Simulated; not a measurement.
1T (CdI2-type) HfS2

Level of theory: r²SCAN+rVV10 (PAW).

Run with plane-wave cutoff 560 eV, 12×12×6 k mesh (along the axes of the cell as run), Fermi–Dirac smearing 0.01 eV, scalar-relativistic PAW data made under PBE.

Cell: relaxed at this level.

For 1T (CdI2-type) HfS2, the equilibrium volume per atom is 22.37 Å³/atom, the bulk modulus is 29.1 GPa and the lattice constant a comes out as 3.631 Å. The lattice parameter c comes out as 5.877 Å, the band gap is 1.33 eV and the smallest direct gap on the k points sampled comes out as 2.19 eV. The direct gap at Γ comes out as 2.24 eV.

Measured, for comparison: band gap 1.8 eV (temperature not stated, no zero-point or thermal correction, fundamental, indirect, our sources range from 1.80 to 1.96; as tabulated in Rybak et al. (2022), arXiv:2210.12074); lattice constant a 3.635 Å (temperature not stated, no zero-point or thermal correction; as tabulated in Björkman (2014), arXiv:1406.2436); lattice parameter c 5.83 Å (temperature not stated, zero-point anharmonic expansion removed (computed with revB86b-DF2); no thermal correction; as tabulated in Björkman (2014), arXiv:1406.2436). Computed (rounded) less measured: lattice constant a -0.1 %, lattice parameter c +0.8 %.

Note: the bulk modulus comes from volumes at which shape and atoms were relaxed.

Spin–orbit coupling is not included.

Computed values are for the static lattice.

Cost on a shared machine: roughly 12 core-minutes.

The program is a code for electronic structure.
